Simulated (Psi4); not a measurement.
# C2H3N (acetonitrile), step by step

Aim: a geometry optimisation (BLYP-D3(BJ)/6-31G**), then vibrational wavenumbers of C2H3N (acetonitrile). 

The calculation is run with Psi4 1.11.

**Experimental background.**

NIST CCCBDB quotes, for the gas: dipole moment 3.92 D.

The runs below are set against these values where they give the same quantity.

## Step 1: The molecule

The species is C2H3N (6 atoms), meant as a singlet with charge 0. SMILES: `CC#N`. The coordinates come from a PBE0-D4/def2-TZVP relaxation. The run starts from this shape.

Bond lengths: C1–C2 1.449 Å, C2–N3 1.149 Å, C1–H4 1.091 Å, C1–H5 1.091 Å, C1–H6 1.091 Å. Angles: C1–C2–N3 180.0°, C2–C1–H4 110.1°, C2–C1–H5 110.1°, C2–C1–H6 110.1°, H4–C1–H5 108.8°, H4–C1–H6 108.8°, H5–C1–H6 108.8°.

## Step 2: A structure relaxation at BLYP-D3(BJ)/6-31G(d,p) (density fitting, Cartesian functions) (run 1)

c2h3n.xyz

```xyz
6
C2H3N
C     -0.280940     0.335300    -0.214270
C      0.554920    -0.662210     0.423280
N      1.217610    -1.453160     0.928690
H      0.116120     0.582760    -1.199830
H     -1.297020    -0.044950    -0.329220
H     -0.310690     1.242250     0.391350
```

job.py

```python
import psi4

psi4.set_memory('1600 MB')
psi4.set_num_threads(1)
psi4.core.set_output_file('run.log', False)

with open('c2h3n.xyz') as f:
    atoms = ''.join(f.readlines()[2:])
m = psi4.geometry('0 1\n' + atoms + 'symmetry c1')

psi4.set_options(dict(reference='rks', geom_maxiter=60))

result, w = psi4.optimize('blyp-d3bj2b/6-31G**', molecule=m, return_wfn=True)
print(f'blyp-d3bj2b/6-31G** energy: {result:.10f} Eh')
print(m.to_string(dtype='xyz', units='Angstrom'))
```

Run with:

```
python job.py
```

run.log:

```text
gradient() will perform analytic gradient computation.

   => Loading Basis Set <=

    Name: 6-31G**
    Role: ORBITAL
    Keyword: BASIS

   => BLYP-D3(BJ): Empirical Dispersion <=

        s6 =       1.000000
        s8 =       2.699600
        a1 =       0.429800
        a2 =       4.235900

         ---------------------------------------------------------
                                   SCF
                              RKS Reference
                        1 Threads,   1525 MiB Core
         ---------------------------------------------------------

  ==> Geometry <==

    Molecular point group: c1
    Full point group: C1

    Geometry (in Angstrom), charge = 0, multiplicity = 1:

       Center              X                  Y                   Z               Mass
    ------------   -----------------  -----------------  -----------------  -----------------
         C           -0.740027630117     0.883180299121    -0.564434285634    12.000000000000
         C            0.095832369883    -0.114329700879     0.073115714366    12.000000000000
         N            0.758522369883    -0.905279700879     0.578525714366    14.003074004430
         H           -0.342967630117     1.130640299121    -1.549994285634     1.007825032230
         H           -1.756107630117     0.502930299121    -0.679384285634     1.007825032230
         H           -0.769777630117     1.790130299121     0.041185714366     1.007825032230

  Running in c1 symmetry.

  Rotational constants: A =      5.31185  B =      0.31101  C =      0.31101 [cm^-1]
  Rotational constants: A = 159245.24991  B =   9323.72985  C =   9323.72926 [MHz]
  Nuclear repulsion =   58.755196754850189

  Charge       = 0
  Multiplicity = 1
  Electrons    = 22
  Nalpha       = 11
  Nbeta        = 11

  ==> Algorithm <==

  SCF Algorithm Type is DF.
  DIIS enabled.
  MOM disabled.
  Fractional occupation disabled.
  Guess Type is SAD.
  Energy threshold   = 1.00e-08
  Density threshold  = 1.00e-08
  Integral threshold = 1.00e-12

  ==> Primary Basis <==

  Basis Set: 6-31G**
    Blend: 6-31G**
    Number of shells: 27
    Number of basis functions: 60
    Number of Cartesian functions: 60
    Spherical Harmonics?: false
    Max angular momentum: 2

  ==> DFT Potential <==

   => LibXC <=

    Version 7.1.2

   => Composite Functional: BLYP-D3BJ2B <=

    BLYP GGA Exchange-Correlation Functional

    Deriv               =              1
    GGA                 =           TRUE
    Meta                =          FALSE

    Exchange Hybrid     =          FALSE
    MP2 Hybrid          =          FALSE

   => Exchange Functionals <=

    1.0000     XC_GGA_X_B88

   => Correlation Functionals <=

    1.0000     XC_GGA_C_LYP

   => LibXC Density Thresholds  <==

    XC_GGA_C_LYP:  1.00E-14
    XC_GGA_X_B88:  1.00E-15

   => Molecular Quadrature <=

    Radial Scheme          =       TREUTLER
    Pruning Scheme         =           NONE
    Nuclear Scheme         =       TREUTLER

    Blocking Scheme        =         OCTREE
    BS radius alpha        =              1
    Pruning alpha          =              1
    Radial Points          =             75
    Spherical Points       =            302
    Total Points           =         128778
    Total Blocks           =           1051
    Max Points             =            256
    Max Functions          =             60
    Weights Tolerance      =       1.00E-15

   => Loading Basis Set <=

    Name: (6-31G** AUX)
    Role: JKFIT
    Keyword: DF_BASIS_SCF

  ==> Integral Setup <==

  DFHelper Memory: AOs need 0.010 GiB; user supplied 0.913 GiB.
  SCF_SUBTYPE=INCORE selected. In-core MEM_DF algorithm will be used.
  Using in-core AOs.

  ==> MemDFJK: Density-Fitted J/K Matrices <==

    J tasked:                   Yes
    K tasked:                    No
    wK tasked:                   No
    Memory [MiB]:               934
    Algorithm:                 Core
    Schwarz Cutoff:           1E-12
    Mask sparsity (%):       0.5556
    Fitting Condition:        1E-10

   => Auxiliary Basis Set <=

  Basis Set: (6-31G** AUX)
    Blend: CC-PVDZ-JKFIT
    Number of shells: 99
    Number of basis functions: 318
    Number of Cartesian functions: 318
    Spherical Harmonics?: false
    Max angular momentum: 3

  Cached 100.0% of DFT collocation blocks in 0.205 [GiB].

  Minimum eigenvalue in the overlap matrix is 1.4831958468E-03.
  Reciprocal condition number of the overlap matrix is 2.3126290904E-04.
    Using symmetric orthogonalization.

  ==> Pre-Iterations <==

  SCF Guess: Superposition of Atomic Densities via on-the-fly atomic UHF (no occupation information).

   -------------------------
    Irrep   Nso     Nmo
   -------------------------
     A         60      60
   -------------------------
    Total      60      60
   -------------------------

  ==> Iterations <==

                           Total Energy        Delta E     RMS |[F,P]|

   @DF-RKS iter SAD:  -132.19015181848559   -1.32190e+02   0.00000e+00
[... 1 line left out ...]
   @DF-RKS iter   2:  -131.96060058564180    4.55124e-01   1.95135e-02 DIIS/ADIIS
[... 1 line left out ...]
   @DF-RKS iter   4:  -132.71023230944107   -1.30404e-01   1.21330e-03 DIIS/ADIIS
[... 1 line left out ...]
   @DF-RKS iter   6:  -132.71270856845348   -2.99070e-04   8.55951e-05 DIIS
[... 1 line left out ...]
   @DF-RKS iter   8:  -132.71272446889597   -2.72512e-07   1.39668e-06 DIIS
[... 1 line left out ...]
   @DF-RKS iter  10:  -132.71272447174857   -1.21929e-10   4.61757e-08 DIIS
[... 1 line left out ...]
  Energy and wave function converged.
[... 31 lines left out ...]
  @DF-RKS Final Energy:  -132.71272447175232
[... 4 lines left out ...]
    One-Electron Energy =                -294.2498214565732724
[... 1 line left out ...]
    DFT Exchange-Correlation Energy =     -18.7635232369673766
[... 1 line left out ...]
    VV10 Nonlocal Energy =                  0.0000000000000000
[... 15 lines left out ...]
 Dipole X            :          1.8489102           -2.6916652           -0.8427549
[... 1 line left out ...]
 Dipole Z            :          1.4102621           -2.0530444           -0.6427823
[... 124 lines left out ...]
	                                 ==> Convergence Check <==
[... 6 lines left out ...]
	   Step    Total Energy     Delta E     Max Force     RMS Force      Max Disp      RMS Disp   ~
[... 85 lines left out ...]
    Weights Tolerance      =       1.00E-15
[... 58 lines left out ...]
   @DF-RKS iter   0:  -132.68229236080359   -1.32682e+02   1.27871e-03
[... 1 line left out ...]
   @DF-RKS iter   2:  -132.71295541386556    1.01107e-03   9.02032e-04 DIIS/ADIIS
[... 1 line left out ...]
   @DF-RKS iter   4:  -132.71432991771050   -2.25668e-04   6.81017e-06 DIIS
[... 1 line left out ...]
   @DF-RKS iter   6:  -132.71432999293626   -5.80170e-09   8.30444e-07 DIIS
[... 1 line left out ...]
   @DF-RKS iter   8:  -132.71432999416515   -2.45848e-11   9.57055e-09 DIIS
[... 7 lines left out ...]
    Final Occupation by Irrep:
[... 9 lines left out ...]
    Nuclear Repulsion Energy =             57.9171309173058830
[... 1 line left out ...]
    Two-Electron Energy =                 120.7105393368108963
[... 1 line left out ...]
    Empirical Dispersion Energy =          -0.0058603382794647
[... 1 line left out ...]
    Total Energy =                       -132.7143299941651549
[... 15 lines left out ...]
 Dipole Y            :         -2.2532226            3.2666182            1.0133956
[... 44 lines left out ...]
    Weights Tolerance      =       1.00E-15
[... 51 lines left out ...]
	Measures of convergence in internal coordinates in au.
[... 6 lines left out ...]
	  Convergence Criteria     1.00e-06 *    3.00e-04 *             o    1.20e-03 *             o
[... 92 lines left out ...]
                           Total Energy        Delta E     RMS |[F,P]|
[... 2 lines left out ...]
   @DF-RKS iter   1:  -132.71433493667868   -1.36904e-03   3.03539e-05 DIIS
[... 1 line left out ...]
   @DF-RKS iter   3:  -132.71433600533601   -2.31884e-06   2.46183e-05 DIIS
[... 1 line left out ...]
   @DF-RKS iter   5:  -132.71433696807367   -8.81693e-09   7.70764e-07 DIIS
[... 1 line left out ...]
   @DF-RKS iter   7:  -132.71433696912271   -1.40119e-11   7.07084e-09 DIIS
[... 26 lines left out ...]
    Final Occupation by Irrep:
[... 4 lines left out ...]

  @DF-RKS Final Energy:  -132.71433696912271

   => Energetics <=

    Nuclear Repulsion Energy =             57.8870361215710432
    One-Electron Energy =                -292.5548885883962384
    Two-Electron Energy =                 120.6807028272341427
    DFT Exchange-Correlation Energy =     -18.7213273342267925
    Empirical Dispersion Energy =          -0.0058599953048717
    VV10 Nonlocal Energy =                  0.0000000000000000
    Total Energy =                       -132.7143369691227122

Computation Completed

Properties will be evaluated at   0.000000,   0.000000,   0.000000 [a0]

Properties computed using the SCF density matrix

 Multipole Moments:

 ------------------------------------------------------------------------------------
     Multipole            Electronic (a.u.)      Nuclear  (a.u.)        Total (a.u.)
 ------------------------------------------------------------------------------------

 L = 1.  Multiply by 2.5417464519 to convert [e a0] to [Debye]
 Dipole X            :          1.8862167           -2.7355645           -0.8493479
 Dipole Y            :         -2.2510043            3.2646266            1.0136223
 Dipole Z            :          1.4387108           -2.0865334           -0.6478226
 Magnitude           :                                                    1.4725814

 ------------------------------------------------------------------------------------

	total time  =          2 seconds =       0.03 minutes

         ------------------------------------------------------------
                                   SCF GRAD
         ------------------------------------------------------------

  ==> Geometry <==

    Molecular point group: c1
    Full point group: C1

    Geometry (in Angstrom), charge = 0, multiplicity = 1:

       Center              X                  Y                   Z               Mass
    ------------   -----------------  -----------------  -----------------  -----------------
         C           -0.750569109870     0.895735692311    -0.572487416494    12.000000000000
         C            0.095228199454    -0.113628824451     0.072644759080    12.000000000000
         N            0.771441063244    -0.920657787505     0.588399301989    14.003074004430
         H           -0.354198430812     1.149192110466    -1.567758064327     1.007825032230
         H           -1.777431738773     0.517006925706    -0.690937289559     1.007825032230
         H           -0.784010224028     1.813330251868     0.034810245606     1.007825032230

  Nuclear repulsion =   57.887036121571043

   => Molecular Quadrature <=

    Radial Scheme          =       TREUTLER
    Pruning Scheme         =           NONE
    Nuclear Scheme         =       TREUTLER

    Blocking Scheme        =         OCTREE
    BS radius alpha        =              1
    Pruning alpha          =              1
    Radial Points          =             75
    Spherical Points       =            302
    Total Points           =         128824
    Total Blocks           =           1041
    Max Points             =            256
    Max Functions          =             60
    Weights Tolerance      =       1.00E-15

  -Total Gradient:
     Atom            X                  Y                   Z
    ------   -----------------  -----------------  -----------------
       1        0.000152637301    -0.000183220896     0.000118060183
       2        0.000059078433    -0.000068200718     0.000045873294
       3       -0.000138613974     0.000164140072    -0.000106562484
       4       -0.000015325796     0.000028998507    -0.000031484586
       5       -0.000035275991     0.000020170306    -0.000018262438
       6       -0.000022107196     0.000038199412    -0.000008887654

	total time  =          1 seconds =       0.02 minutes

    			-----------------------------------------

    			 OPTKING 3.0: for geometry optimizations

    			        with contributions from

    			-----------------------------------------

	                            ===> Fragment 1 <==

	 Z (Atomic Numbers)          Masses                          Geom
	       6.000000            12.000000         -1.41837006  1.69269514 -1.08184443
	       6.000000            12.000000          0.17995522 -0.21472736  0.13727870
	       7.000000            14.003074          1.45781233 -1.73979107  1.11191353
	       1.000000             1.007825         -0.66933803  2.17165835 -2.96263337
	       1.000000             1.007825         -3.35885919  0.97700149 -1.30568225
	       1.000000             1.007825         -1.48156460  3.42669755  0.06578183

	 - Coordinate -           - BOHR/RAD -       - ANG/DEG -
	 R(1,2)           =         2.771131           1.466419
	 R(1,4)           =         2.080342           1.100869
	 R(1,5)           =         2.080341           1.100869
[... 9 lines of this table left out ...]
	 B(5,1,6)         =         1.894178         108.528393

	        --- Internal Coordinate Step in ANG or DEG, aJ/ANG or AJ/DEG ---
	-------------------------------------------------------------------------------
	           Coordinate      Previous         Force          Change          New
	           ----------      --------        ------          ------        ------
	               R(1,2)       1.46642        0.00114        0.00019       1.46661
	               R(1,4)       1.10087       -0.00024       -0.00005       1.10082
	               R(1,5)       1.10087       -0.00023       -0.00004       1.10082
[... 9 lines of this table left out ...]
	             B(5,1,6)     108.52839        0.00000        0.01450     108.54289
	-------------------------------------------------------------------------------

	                                 ==> Convergence Check <==

	Measures of convergence in internal coordinates in au.

	Criteria marked as inactive (o), active & met (*), and active & unmet ( ).

	----------------------------------------------------------------------------------------------
	   Step    Total Energy     Delta E     Max Force     RMS Force      Max Disp      RMS Disp
	----------------------------------------------------------------------------------------------
	  Convergence Criteria     1.00e-06 *    3.00e-04 *             o    1.20e-03 *             o
	----------------------------------------------------------------------------------------------
	     3    -132.71433697   -6.97e-06      2.40e-04 *    8.17e-05 o    3.66e-04 *    2.10e-04 o  ~
	----------------------------------------------------------------------------------------------

Next Geometry in Ang
	Fragment 1 (Ang)

	    C  -0.7506946213   0.8958828194  -0.5725861140
	    C   0.0952133282  -0.1136167409   0.0726300305
	    N   0.7714909688  -0.9207094693   0.5884422774
	    H  -0.3541394884   1.1491587100  -1.5677774361
	    H  -1.7774451860   0.5169416261  -0.6909134508
	    H  -0.7839652420   1.8133214231   0.0348762293

    Final optimized geometry and variables:
    Molecular point group: c1
    Full point group: C1

    Geometry (in Angstrom), charge = 0, multiplicity = 1:

    C           -0.750569109870     0.895735692311    -0.572487416494
    C            0.095228199454    -0.113628824451     0.072644759080
    N            0.771441063244    -0.920657787505     0.588399301989
    H           -0.354198430812     1.149192110466    -1.567758064327
    H           -1.777431738773     0.517006925706    -0.690937289559
    H           -0.784010224028     1.813330251868     0.034810245606

[set-up sections that repeat, and orbital energies of the middle runs, are left out above]
```

Standard output:

```text
Some dependencies such as QCElemental have not yet finished migration to pydantic v2. If issues are encountered please downgrade pydantic or upgrade QCElemental as appropriate
Optimizer: Optimization complete!
blyp-d3bj2b/6-31G** energy: -132.7143369691 Eh
6
0 1 C2H3N
C                    -0.750569109870     0.895735692311    -0.572487416494
C                     0.095228199454    -0.113628824451     0.072644759080
N                     0.771441063244    -0.920657787505     0.588399301989
H                    -0.354198430812     1.149192110466    -1.567758064327
H                    -1.777431738773     0.517006925706    -0.690937289559
H                    -0.784010224028     1.813330251868     0.034810245606
```

Run time: 16 s. Hardware: 1 thread of Intel Xeon Platinum 8259CL at 2.50GHz (Skylake/Cascade Lake), shared host; peak memory 0.46 GiB.

Step by step:

```csv
step,energy from the first frame kept (eV),largest force (eV/Å)
0,0.0000,2.8839
1,-0.0437,0.1876
2,-0.0439,0.0137
```

After the run. Bond lengths: C1–C2 1.466 Å, C2–N3 1.172 Å, C1–H4 1.101 Å, C1–H5 1.101 Å, C1–H6 1.101 Å. Angles: C1–C2–N3 180.0°, C2–C1–H4 110.4°, C2–C1–H5 110.4°, C2–C1–H6 110.4°, H4–C1–H5 108.5°, H4–C1–H6 108.5°, H5–C1–H6 108.5°.

## Step 3: Vibrational wavenumbers at BLYP-D3(BJ)/6-31G(d,p) (density fitting, Cartesian functions) (run 2)

c2h3n.sdf

```

     RDKit          3D

  6  5  0  0  0  0  0  0  0  0999 V2000
   -0.2915    0.3479   -0.2223 C   0  0  0  0  0  0  0  0  0  0  0  0
    0.5543   -0.6615    0.4228 C   0  0  0  0  0  0  0  0  0  0  0  0
    1.2305   -1.4685    0.9386 N   0  0  0  0  0  0  0  0  0  0  0  0
    0.1049    0.6013   -1.2176 H   0  0  0  0  0  0  0  0  0  0  0  0
   -1.3183   -0.0309   -0.3408 H   0  0  0  0  0  0  0  0  0  0  0  0
   -0.3249    1.2654    0.3850 H   0  0  0  0  0  0  0  0  0  0  0  0
  2  1  1  0
  3  2  3  0
  4  1  1  0
  5  1  1  0
  6  1  1  0
M  END
$$$$
```

run.py

```python
import psi4
from rdkit import Chem

psi4.set_memory(1600000000)
psi4.set_num_threads(1)
psi4.core.set_output_file('psi4.out', False)

rd = Chem.SDMolSupplier('c2h3n.sdf', removeHs=False, sanitize=False)[0]
xyz = rd.GetConformer().GetPositions()
atoms = '\n'.join(f'{a.GetSymbol()} {x:.4f} {y:.4f} {z:.4f}' for a, (x, y, z) in zip(rd.GetAtoms(), xyz))
geom = psi4.geometry('0 1\n' + atoms + '')

psi4.set_options({
    'basis': '6-31G**',
    'reference': 'rks',
    't': 298.15,
    'rotational_symmetry_number': 3,
})

energy_value, wavefunction = psi4.frequency("blyp-d3bj", molecule=geom, return_wfn=True)
print('E =', round(energy_value, 9))
print('wavenumbers / cm^-1:', wavefunction.frequencies().np.round(1))
```

Run with:

```
python run.py
```

psi4.out, cut to the lines that bear on the results:

```text
[...]
  Running in c1 symmetry.
[...]
  Nuclear repulsion =   57.887427752533895
[...]
  Multiplicity = 1
[...]
  Nalpha       = 11
  Nbeta        = 11
[...]
    Number of basis functions: 60
[...]
   @DF-RKS iter   1:  -132.42700395687086   -2.87993e-01   1.26607e-02 DIIS/ADIIS
[...]
   @DF-RKS iter  11:  -132.71433644804529   -8.44125e-12   6.24122e-09 DIIS
[...]
  @DF-RKS Final Energy:  -132.71433644804529
   => Energetics <=
    Nuclear Repulsion Energy =             57.8916234815385664
    One-Electron Energy =                -292.5634544332863243
    Two-Electron Energy =                 120.6851320285116458
    DFT Exchange-Correlation Energy =     -18.7217773434220867
    Empirical Dispersion Energy =          -0.0058601813871059
    VV10 Nonlocal Energy =                  0.0000000000000000
    Total Energy =                       -132.7143364480452874
[...]
  -Total Gradient:
     Atom            X                  Y                   Z
    ------   -----------------  -----------------  -----------------
       1        0.000026587172     0.000253917926     0.000435785540
       2        0.000008144001    -0.000154247374    -0.000008655509
       3       -0.000137021402     0.000182508948    -0.000100380375
       4        0.000086923281     0.000142298410     0.000021231317
       5        0.000082872648     0.000049812355     0.000152896436
       6       -0.000066407138    -0.000476211865    -0.000500297679
[...]
  ==> Harmonic Vibrational Analysis <==
[...]
  Freq [cm^-1]                 370.2335            370.2879            907.3667
[...]
  IR activ [km/mol]             0.3122              0.3127              0.9208
[...]
  Freq [cm^-1]                1033.9964           1034.2384           1382.3924
[...]
  IR activ [km/mol]             2.8801              2.8749              1.6151
[...]
  Freq [cm^-1]                1448.5315           1448.8155           2280.4058
[...]
  IR activ [km/mol]             8.6946              8.6966              5.4981
[...]
  Freq [cm^-1]                2982.8831           3052.4389           3053.0113
[...]
  IR activ [km/mol]             4.1820              2.8358              2.8291
[...]
  Total E_0, Enthalpy at 0 [K]                                                         -132.67022209 [Eh]
[...]
  Total H, Enthalpy at  298.15 [K]                                                     -132.66562907 [Eh]
[...]
  Total G, Gibbs energy at  298.15 [K]                                                 -132.69325237 [Eh]
[...]
```

Standard output:

```text
Warning: used thermodynamics relations inappropriate for low-frequency modes: ['370.2335' '370.2879']
E = -132.714337894
wavenumbers / cm^-1: [ 370.2  370.3  907.4 1034.  1034.2 1382.4 1448.5 1448.8 2280.4 2982.9
 3052.4 3053. ]
```

Run time: 2.3 min. Hardware: 1 thread of Intel Xeon Platinum 8259CL at 2.50GHz (Skylake/Cascade Lake), shared host; peak memory 0.48 GiB.

[end of part 1 of 2]
